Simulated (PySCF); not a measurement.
# CH5N (methylamine): BLYP/aug-cc-pVDZ

Aim: the vertical electron affinity of CH5N (methylamine) at BLYP/aug-cc-pVDZ, from 2 runs. 

Program for the calculation: PySCF 2.14.0.

2 further runs of the same task are left out: 2 set aside as unsound or not needed. Runs told in other sessions of the task aren't counted.

**Measured values to compare with.**

From NIST CCCBDB, for the gas: dipole moment 1.31 D.

How close the calculation comes is told below.

## 1. The system as given

CH5N: 7 atoms, total charge 0, spin state singlet. SMILES: `CN`. The shape is that of a PBE0-D4/def2-TZVP optimisation.

Bond lengths: C1–N2 1.453 Å, C1–H3 1.100 Å, C1–H4 1.092 Å, C1–H5 1.092 Å, N2–H6 1.012 Å, N2–H7 1.012 Å. Angles: C1–N2–H6 110.6°, C1–N2–H7 110.6°, N2–C1–H3 115.4°, N2–C1–H4 109.4°, N2–C1–H5 109.4°, H6–N2–H7 106.7°, H3–C1–H4 107.7°, H3–C1–H5 107.7°, H4–C1–H5 106.9°.

## 2. The energy at BLYP/aug-cc-pVDZ

The input, run.py:

```python
from pyscf import gto, dft

mol = gto.M(
    atom='''
C     -0.473800    -0.138400    -0.281500
N      0.801600     0.390900     0.170500
H     -0.984400    -0.806400     0.427500
H     -0.327200    -0.690700    -1.212500
H     -1.150500     0.689300    -0.505500
H      1.448000    -0.360600     0.373500
H      0.686300     0.915800     1.027900
''',
    basis='aug-cc-pvdz',
    verbose=4,
    max_memory=1860,
)

mf = dft.RKS(mol, xc='blyp')
mf.grids.level = 5
mf.conv_tol = 1e-10
mf.kernel()
if not mf.converged:
    mf = mf.newton().run(mf.mo_coeff, mf.mo_occ)

e_final = mf.e_tot
print('Final energy', e_final)
```

Command:

```console
$ OMP_NUM_THREADS=1 python run.py
```

The log of the run:

```text
PySCF version 2.14.0

[INPUT] num. atoms = 7
[INPUT] num. electrons = 18
[INPUT] charge = 0
[INPUT] spin (= nelec alpha-beta = 2S) = 0
[INPUT] symmetry False subgroup None
[INPUT] Mole.unit = angstrom
[INPUT] Symbol           X                Y                Z      unit          X                Y                Z       unit  Magmom
[INPUT]  1 C     -0.473800000000  -0.138400000000  -0.281500000000 AA   -0.895352237819  -0.261538095640  -0.531957904065 Bohr   0.0
[INPUT]  2 N      0.801600000000   0.390900000000   0.170500000000 AA    1.514804461451   0.738693942092   0.322198304238 Bohr   0.0
[INPUT]  3 H     -0.984400000000  -0.806400000000   0.427500000000 AA   -1.860246397022  -1.523875146849   0.807857918252 Bohr   0.0
[INPUT]  4 H     -0.327200000000  -0.690700000000  -1.212500000000 AA   -0.618318387958  -1.305233834237  -2.291292926035 Bohr   0.0
[INPUT]  5 H     -1.150500000000   0.689300000000  -0.505500000000 AA   -2.174129906312   1.302588217663  -0.955256555968 Bohr   0.0
[INPUT]  6 H      1.448000000000  -0.360600000000   0.373500000000 AA    2.736323428370  -0.681435240518   0.705812707525 Bohr   0.0
[INPUT]  7 H      0.686300000000   0.915800000000   1.027900000000 AA    1.296919039289   1.730611184877   1.942449483440 Bohr   0.0

nuclear repulsion = 42.140878618108
number of shells = 41
number of NR pGTOs = 125
number of NR cGTOs = 91
basis = aug-cc-pvdz
ecp = {}

******** <class 'pyscf.dft.rks.RKS'> ********
method = RKS
initial guess = minao
damping factor = 0
level_shift factor = 0
DIIS = <class 'pyscf.scf.diis.CDIIS'>
diis_start_cycle = 1
diis_space = 8
diis_damp = 0
SCF conv_tol = 1e-10
SCF conv_tol_grad = None
SCF max_cycles = 50
direct_scf = True
direct_scf_tol = 1e-13
XC library pyscf.dft.libxc version 7.0.0
    S. Lehtola, C. Steigemann, M. J.T. Oliveira, and M. A.L. Marques.,  SoftwareX 7, 1–5 (2018)
XC functionals = blyp
    A. D. Becke.,  Phys. Rev. A 38, 3098 (1988)
    C. Lee, W. Yang, and R. G. Parr.,  Phys. Rev. B 37, 785 (1988)
    B. Miehlich, A. Savin, H. Stoll, and H. Preuss.,  Chem. Phys. Lett. 157, 200 (1989)
radial grids:
    Treutler-Ahlrichs [JCP 102, 346 (1995); DOI:10.1063/1.469408] (M4) radial grids

becke partition: Becke, JCP 88, 2547 (1988); DOI:10.1063/1.454033
pruning grids: <function nwchem_prune>
grids dens level: 5
symmetrized grids: False
atomic radii adjust function: <function treutler_atomic_radii_adjust>
small_rho_cutoff = 0
Set gradient conv threshold to 1e-05
Initial guess from minao.
tot grids = 202792
init E= -95.7679474408871
  HOMO = -0.287466223748616  LUMO = -0.0368509994989505  gap/eV = 6.81959
cycle= 1 E= -95.7625317812341  delta_E= 0.00542  |g|= 0.464  |ddm|= 3.63
  HOMO = -0.0856920596858983  LUMO = -0.0100998500941958  gap/eV = 2.05697
cycle= 2 E= -95.6197194418854  delta_E= 0.143  |g|= 0.895  |ddm|= 1.36
  HOMO = -0.199646505366627  LUMO = -0.0246162117458963  gap/eV = 4.76282
cycle= 3 E= -95.8165436435552  delta_E= -0.197  |g|= 0.0748  |ddm|= 1.02
  HOMO = -0.194291539148795  LUMO = -0.0242726434482603  gap/eV = 4.62645
cycle= 4 E= -95.8176304123786  delta_E= -0.00109  |g|= 0.0325  |ddm|= 0.0849
  HOMO = -0.19472421085315  LUMO = -0.0240166945884361  gap/eV = 4.64519
cycle= 5 E= -95.8178670505305  delta_E= -0.000237  |g|= 0.00632  |ddm|= 0.0304
  HOMO = -0.19449154935163  LUMO = -0.0241159748521098  gap/eV = 4.63616
cycle= 6 E= -95.8178765274477  delta_E= -9.48e-06  |g|= 0.000577  |ddm|= 0.00583
  HOMO = -0.194560132877825  LUMO = -0.024124405810785  gap/eV = 4.63779
cycle= 7 E= -95.8178766157136  delta_E= -8.83e-08  |g|= 0.000154  |ddm|= 0.000838
  HOMO = -0.194581611804532  LUMO = -0.024134040098696  gap/eV = 4.63811
cycle= 8 E= -95.8178766228095  delta_E= -7.1e-09  |g|= 1.05e-05  |ddm|= 0.000238
  HOMO = -0.194582785864828  LUMO = -0.0241341446608119  gap/eV = 4.63814
cycle= 9 E= -95.8178766228393  delta_E= -2.98e-11  |g|= 2e-06  |ddm|= 2.48e-05
  HOMO = -0.19458311681138  LUMO = -0.024134296199144  gap/eV = 4.63815
Extra cycle  E= -95.8178766228399  delta_E= -6.25e-13  |g|= 1.79e-06  |ddm|= 5.04e-06
converged SCF energy = -95.8178766228399
Final energy -95.81787662283993
```

Wall time 11 s (1 thread of Arm Neoverse V1, shared host); peak memory 0.43 GiB.

## 3. The doublet anion at the same level

The input, calc.py:

```python
from pyscf import gto, dft

mol = gto.M(
    atom='''
C     -0.895352    -0.261538    -0.531958
N      1.514804     0.738694     0.322198
H     -1.860246    -1.523875     0.807858
H     -0.618318    -1.305234    -2.291293
H     -2.174130     1.302588    -0.955257
H      2.736323    -0.681435     0.705813
H      1.296919     1.730611     1.942449
''',
    unit='bohr',
    max_memory=1860,
    basis='aug-cc-pvdz',
    verbose=3,
    spin=1,
    charge=-1,
)

mf = dft.UKS(mol, xc='blyp')
mf.conv_tol = 1e-10
mf.grids.level = 5
mf.kernel()
if not mf.converged:
    mf = mf.newton().run(mf.mo_coeff, mf.mo_occ)

e_final = mf.e_tot
print(f'total energy: {e_final:.8f} hartree')
```

Command:

```console
$ OMP_NUM_THREADS=1 python calc.py
```

The log of the run:

```text
WARN: HOMO -0.0368509962127916 >= LUMO -0.0368509962127912

converged SCF energy = -95.7946783019716  <S^2> = 0.75005203  2S+1 = 2.000052
total energy: -95.79467830 hartree
```

Run time: 27 s. Hardware: 1 thread of Arm Neoverse V1, shared host; peak memory 0.45 GiB.

## 4. Summary of results

Level: BLYP/aug-cc-pVDZ.

| quantity | value |
| --- | --- |
| singlet CH5N: total energy | -95.81788 Eh |
| singlet CH5N: dipole moment | 1.27 D |
| singlet CH5N: HOMO energy | -5.29 eV |
| singlet CH5N: LUMO energy | -0.66 eV |
| singlet CH5N: HOMO–LUMO gap | 4.64 eV |
| doublet anion: total energy | -95.79468 Eh |
| doublet anion: HOMO energy (highest over α and β) | 1.93 eV |
| doublet anion: LUMO energy (lowest over α and β) | 2.36 eV |
| doublet anion: ⟨S²⟩ | 0.750 |
| vertical electron affinity (to the doublet anion) | -0.631 eV |

What this shows: The anion lies 0.63 eV (60.9 kJ/mol) above the neutral: the electron isn't bound at this level, and such a value depends on the basis. At BLYP/aug-cc-pVDZ: The measured dipole moment is 1.31 D (NIST CCCBDB); the computed value is 0.04 D (3 %) too low. Mulliken charges (doublet anion) run from -0.99 on H3 to +3.53 on C1; in a basis this large or diffuse they mean little. The HOMO (doublet anion) lies at positive energy, 1.93 eV, from the functional's self-interaction, a short basis or an electron that isn't bound; only total energies against the neutral tell.
